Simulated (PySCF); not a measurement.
# SF4: electronic structure in real space

Aim: take SF4 and localise its valence orbitals, compute its lowest excited states, see where an electron leaves and enters and analyse its density (charges, bond critical points, surface potential).

Computed with PySCF 2.14.0. Level: levels as typed in each script, gas phase, geometry from GFN2-xTB.

## Step 1: The starting structure

SMILES `FS(F)(F)F`, 5 atoms, charge 0, spin multiplicity 1.

Bond lengths: F1–S2 1.755 Å, S2–F3 1.755 Å, S2–F4 1.756 Å, S2–F5 1.755 Å. Angles: F1–S2–F3 109.5°, F1–S2–F4 109.5°, F1–S2–F5 109.4°, F3–S2–F4 109.4°, F3–S2–F5 109.5°, F4–S2–F5 109.6°.

Coordinates:

```
F    -0.6542    1.2754    1.0130
S    -0.0003   -0.0002   -0.0004
F     0.6545   -1.2751    1.0131
F     1.2764    0.6539   -1.0128
F    -1.2762   -0.6538   -1.0126
```

## Step 2: Localised orbitals (B3LYP/cc-pvdz)

input.py

```python
import numpy as np
from pyscf import gto, scf, dft, lo
from pyscf.data.elements import chemcore

def solve(mol, dm0=None, hcore=None):
    mf = (dft.UKS if mol.spin else dft.RKS)(mol, xc='b3lyp')
    mf.grids.level = 3
    mf = mf.density_fit(auxbasis='def2-universal-jkfit')
    mf.conv_tol, mf.max_cycle = 1e-8, 80
    if hcore is not None:
        mf.get_hcore = lambda *args: hcore
    mf.kernel(dm0)
    if not mf.converged:
        mf = mf.newton().run(mf.mo_coeff, mf.mo_occ, max_cycle=30)
    assert mf.converged, 'SCF not converged'
    return mf

mol = gto.M(atom='''
F     -0.65421     1.27537     1.01303
S     -0.00031    -0.00016    -0.00045
F      0.65455    -1.27513     1.01311
F      1.27640     0.65386    -1.01275
F     -1.27619    -0.65381    -1.01260
''', basis='cc-pvdz', charge=0, spin=0, verbose=4)
mf = solve(mol)
occ_all = mf.mo_coeff[:, mf.mo_occ > 0]
occ = occ_all[:, chemcore(mol):]
pm = lo.PM(mol, occ, pop_method='meta_lowdin')
loc = pm.kernel()
for _ in range(5):
    new, stable = pm.stability_jacobi(return_status=True)
    if stable:
        break
    loc = pm.kernel(new)
fock, s = mf.get_fock(), mf.get_ovlp()
ortho = lo.orth_ao(mol, 'meta_lowdin')
labels = mol.ao_labels(fmt=None)
vir = loc[:, :0]
both = np.hstack([loc, vir])
p = (ortho.T @ s @ both) ** 2
pop = np.array([p[[l[0] == a for l in labels]].sum(0) for a in range(mol.natm)])
spd = np.array([[p[[l[0] == a and l[2][-1] == k for l in labels]].sum(0) for k in 'spd'] for a in range(mol.natm)])
eps = np.einsum('pi,pq,qi->i', both, fock, both)
for i in np.argsort(eps):
    top = np.argsort(-pop[:, i])[:3]
    print('%3d %s %9.4f Eh ' % (i + 1, 'occ' if i < loc.shape[1] else 'vir', eps[i]), '  '.join('%s%d %.3f' % (mol.atom_symbol(a), a + 1, pop[a, i]) for a in top))
np.savez('result.npz', c=both, nocc=loc.shape[1], pop=pop, spd=spd, eps=eps, e=mf.e_tot)
```

The run is started by

```sh
$ OMP_NUM_THREADS=1 python input.py
```

## Step 4: Excited states (B3LYP/def2-svp)

input.py

```python
import numpy as np
from pyscf import gto, scf, dft, tdscf
from pyscf.scf import atom_ks, atom_hf
from scipy.linalg import block_diag

def solve(mol, dm0=None, hcore=None):
    mf = (dft.UKS if mol.spin else dft.RKS)(mol, xc='b3lyp')
    mf.grids.level = 3
    mf = mf.density_fit(auxbasis='def2-universal-jkfit')
    mf.conv_tol, mf.max_cycle = 1e-8, 80
    if hcore is not None:
        mf.get_hcore = lambda *args: hcore
    mf.kernel(dm0)
    if not mf.converged:
        mf = mf.newton().run(mf.mo_coeff, mf.mo_occ, max_cycle=30)
    assert mf.converged, 'SCF not converged'
    return mf

mol = gto.M(atom='''
F     -0.65421     1.27537     1.01303
S     -0.00031    -0.00016    -0.00045
F      0.65455    -1.27513     1.01311
F      1.27640     0.65386    -1.01275
F     -1.27619    -0.65381    -1.01260
''', basis='def2-svp', charge=0, spin=0, verbose=4)
mf = solve(mol)
td = mf.TDDFT()
td.nstates, td.singlet, td.conv_tol = 4, True, 1e-5
td.kernel()
td.analyze()
x, y = np.array([p[0] for p in td.xy]), np.array([p[1] + 0 * p[0] for p in td.xy])
f, mu = td.oscillator_strength(), td.transition_dipole()
nto = [td.get_nto(state=i + 1, verbose=4) for i in range(len(td.e))]
# spherically averaged free atoms, for the promolecule
atm = atom_ks.get_atm_nrks(mol, xc='b3lyp')
pro = block_diag(*[(atm[a[0]][2] * atm[a[0]][3]) @ atm[a[0]][2].T for a in mol._atom])
np.savez('result.npz', e=td.e, f=f, ok=td.converged, w=[n[0] for n in nto], nto=[n[1] for n in nto], x=x, y=y, c=mf.mo_coeff, occ=mf.mo_occ, eps=mf.mo_energy, pro=pro, mu=mu)
```

## Step 6: Removing and adding an electron (PBE/def2-svpd)

input.py

```python
import numpy as np
from pyscf import gto, scf, dft
from pyscf.scf import atom_ks, atom_hf
from scipy.linalg import block_diag

def solve(mol, dm0=None, hcore=None):
    mf = (dft.UKS if mol.spin else dft.RKS)(mol, xc='pbe')
    mf.grids.level = 3
    mf = mf.density_fit(auxbasis='def2-universal-jkfit')
    mf.conv_tol, mf.max_cycle = 1e-8, 80
    if hcore is not None:
        mf.get_hcore = lambda *args: hcore
    mf.kernel(dm0)
    if not mf.converged:
        mf = mf.newton().run(mf.mo_coeff, mf.mo_occ, max_cycle=30)
    assert mf.converged, 'SCF not converged'
    return mf

mol = gto.M(atom='''
F     -0.65421     1.27537     1.01303
S     -0.00031    -0.00016    -0.00045
F      0.65455    -1.27513     1.01311
F      1.27640     0.65386    -1.01275
F     -1.27619    -0.65381    -1.01260
''', basis='def2-svpd', charge=0, spin=0, verbose=4)
mf = solve(mol)
out = dict(e0=mf.e_tot, dm0=mf.make_rdm1(), c=mf.mo_coeff, occ=mf.mo_occ, eps=mf.mo_energy)
for name, dq, spin in [('cation', 1, 1), ('anion', -1, 1)]:
    ion = mol.copy().set(charge=mol.charge + dq, spin=spin).build()
    mi = solve(ion)
    if spin and dq > 0 and mol.nao < 130:
        c, _, stable, _ = mi.stability(return_status=True)
        if not stable:
            mi = solve(ion, mi.make_rdm1(c, mi.mo_occ))
    print(name, 'vertical energy change / eV', (mi.e_tot - mf.e_tot) * 27.211386)
    out.update({'e_' + name: mi.e_tot, 'dm_' + name: mi.make_rdm1(), 's2_' + name: mi.spin_square()[0], 'eps_' + name: mi.mo_energy, 'occ_' + name: mi.mo_occ})
# spherically averaged free atoms, for the promolecule
atm = atom_ks.get_atm_nrks(mol, xc='pbe')
pro = block_diag(*[(atm[a[0]][2] * atm[a[0]][3]) @ atm[a[0]][2].T for a in mol._atom])
np.savez('result.npz', pro=pro, **out)
```

## Step 8: Density, bond paths and surface potential (BP86/def2-svp)

input.py

```python
import numpy as np
from pyscf import gto, scf, dft
from pyscf.scf import atom_ks, atom_hf
from scipy.linalg import block_diag

def solve(mol, dm0=None, hcore=None):
    mf = (dft.UKS if mol.spin else dft.RKS)(mol, xc='bp86')
    mf.grids.level = 3
    mf = mf.density_fit(auxbasis='def2-universal-jkfit')
    mf.conv_tol, mf.max_cycle = 1e-8, 80
    if hcore is not None:
        mf.get_hcore = lambda *args: hcore
    mf.kernel(dm0)
    if not mf.converged:
        mf = mf.newton().run(mf.mo_coeff, mf.mo_occ, max_cycle=30)
    assert mf.converged, 'SCF not converged'
    return mf

mol = gto.M(atom='''
F     -0.65421     1.27537     1.01303
S     -0.00031    -0.00016    -0.00045
F      0.65455    -1.27513     1.01311
F      1.27640     0.65386    -1.01275
F     -1.27619    -0.65381    -1.01260
''', basis='def2-svp', charge=0, spin=0, verbose=4)
mf = solve(mol)
mf.analyze()
# spherically averaged free atoms, for the promolecule
atm = atom_ks.get_atm_nrks(mol, xc='bp86')
pro = block_diag(*[(atm[a[0]][2] * atm[a[0]][3]) @ atm[a[0]][2].T for a in mol._atom])
np.savez('result.npz', e=mf.e_tot, c=mf.mo_coeff, occ=mf.mo_occ, eps=mf.mo_energy, pro=pro, dip=mf.dip_moment(verbose=0), s2=mf.spin_square()[0])
```

(Steps that only read results are left out.)

**Question.** What will these runs give? Wanted: lowest singlet excitation; vertical ionisation energy; dipole moment; HOMO, LUMO.

The runs gave:

| quantity | value |
| --- | --- |
| localised occupied orbitals above −45 eV (B3LYP/cc-pvdz) | 17 |
| lowest singlet excitation (B3LYP/def2-svp) | 4.16 eV |
| vertical ionisation energy (PBE/def2-svpd) | 11.46 eV |
| dipole moment (BP86/def2-svp) | 0.01 D |
| HOMO, LUMO (BP86/def2-svp) | -7.17, -3.92 eV |

**Reading.** The ionisation energy from two SCF runs, 11.46 eV, lies 3.6 eV above −ε(HOMO) = 7.83 eV of the same level, PBE/def2-svpd, since self-interaction lifts this functional's HOMO. At BP86/def2-svp: The highest Hirshfeld charge is on S2 (+0.65 e), the lowest on F1, F3, F4 and F5 (−0.16 e). A measured dipole moment of F4S is 0.632 D (NIST CCCBDB Release 22 (SRD 101), experimental dipoles); the calculated 0.01 D misses it by -0.63 D. So large a miss can be the level of theory's own, or it may mean another phase, state or a wrong row. The geometry is from GFN2-xTB, and vibration is left out. All values hold at the given geometry, in the gas phase.

**Sources of the measured values.**

From NIST CCCBDB Release 22 (SRD 101), experimental dipoles, for the gas of F4S: dipole moment 0.632 D.

Time and hardware: 4 timed runs behind this (inputs of 5 atoms) took 7.1 s to 3.8 min of wall time each, on one thread of Intel Xeon Platinum 8259CL (Skylake/Cascade Lake). The hosts were shared with other jobs.
